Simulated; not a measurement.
## Nb, first-principles data

Nb:
```
Nb
1.0
   -1.65118     1.65118     1.65118
    1.65118    -1.65118     1.65118
    1.65118     1.65118    -1.65118
Nb
1
Cartesian
  0.00000   0.00000   0.00000
```

Space group Im-3m (No. 229), bcc (W type); conventional cell a = b = c = 3.302 Å, α = β = γ = 90.00°.

Method: the unnamed program at the r²SCAN level (PAW). The cell and atoms are relaxed at this level. Other levels are named where they apply.

**Cell and energy**

Volume per atom: 18.01 Å³
Density: 8.57 g/cm³

**Electronic structure**

* **Electronic character**: metallic (no gap)
* **Density of states at the Fermi level**: 1.4 states/eV per atom (mean over ±0.08 eV)
* **Gap with spin–orbit coupling**: none (metallic)

**Mechanics**

* **Bulk modulus (Birch–Murnaghan fit)**: 172 GPa
* **Pressure derivative B′**: 3.7
* **Elastic constants (relaxed ions, GPa)**: C11 = 252, C12 = 137, C44 = 11.8
* **Mechanical stability**: stable (all eigenvalues of C positive)
* **Hill bulk and shear moduli**: 175 and 23.7 GPa
* **Young's modulus**: 68.1 GPa
* **Poisson's ratio**: 0.44
* **Debye temperature from the elastic constants**: 215 K

Measured values beside these (the calculation is for a static lattice, so differences also hold thermal and zero-point effects unless the basis says static lattice):

| quantity | measured | r²SCAN | basis and source |
|---|---|---|---|
| a (Å) | 3.294 | 3.302 | static lattice; 0 K; static lattice: zero-point anharmonic expansion removed; as given in Daniel Mejia-Rodriguez, S. B. Trickey, Physical review. B. (2018), arXiv:1807.09216 |
| B₀ (GPa) | 173 | 172 | static lattice; 0 K; 0 K value with the zero-point phonon effect removed; as given in Daniel Mejia-Rodriguez, S. B. Trickey, Physical review. B. (2018), arXiv:1807.09216 |
| C11 (GPa) | 253 | 252 | 0 K or low temperature; 4 K; as given in Rui Wang, Xiaoxiao Ma, Linfeng Zhang et al., Physical Review Materials (2022), arXiv:2209.12322 |
| C12 (GPa) | 133 | 137 | 0 K or low temperature; 4 K; as given in Rui Wang, Xiaoxiao Ma, Linfeng Zhang et al., Physical Review Materials (2022), arXiv:2209.12322 |
| C44 (GPa) | 30.8 | 11.8 | 0 K or low temperature; 4 K; as given in Rui Wang, Xiaoxiao Ma, Linfeng Zhang et al., Physical Review Materials (2022), arXiv:2209.12322 |

The r²SCAN relaxation kept the symmetry of its start. The run is not spin-polarised. As this level gives no gap, shear constants depend on the k-mesh and smearing (Fermi–Dirac, 0.1 eV here). On the denser mesh and wider smearing of the elastic run this cell carries a stress of 0.4 GPa. Scalar-relativistic: spin–orbit coupling is off unless named, which matters more the heavier the elements.

Potentials: the earlier of the program's two PAW sets. The files were generated under PBE; for other functionals the program regenerates the frozen cores, and for LDA and PBEsol the local potential too.
